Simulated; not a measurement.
Results of r²SCAN+rVV10 (PAW) for chalcopyrite AgAlS₂.

Settings: plane-wave cutoff 560 eV, 8×8×8 k mesh, Fermi–Dirac smearing 0.01 eV, no spin polarisation, scalar-relativistic PAW data made under PBE.

Shape and atoms are relaxed at each volume.

The direct gap at Γ against volume; x = 100 ln(V/20.965 Å³). One gap is withheld.

```csv
V (Å³/atom),x,gap (eV)
20.127,-4.08,?
20.546,-2.02,2.574
20.965,0.00,2.505
21.385,1.98,2.438
21.804,3.92,2.376
```

Task: Fit a straight line to the rows shown, give the volume deformation potential and predict the withheld gap.

Result: Means of the 4 rows: x̄ = 0.970, ȳ = 2.4732 eV. Σ(x − x̄)(y − ȳ) = -0.6545 and Σ(x − x̄)² = 19.604, so the slope is -0.0334 eV per unit of x, and dE_g/d ln V = -3.3 eV. At x = -4.08: 2.4732 + (-0.0334) × (-4.08 − (0.970)) = 2.642 eV. The run gives 2.650 eV, 0.008 eV above the line, as the curve bends the same way over all rows.

Measured, for comparison: band gap 3.6 eV (temperature not stated, not corrected to a static lattice, direct or pseudo-direct at Γ; as tabulated in Ghosh et al. (2024), arXiv:2401.16805).

Spin–orbit coupling is not included.

Note: the bulk modulus comes from volumes at which shape and atoms were relaxed.
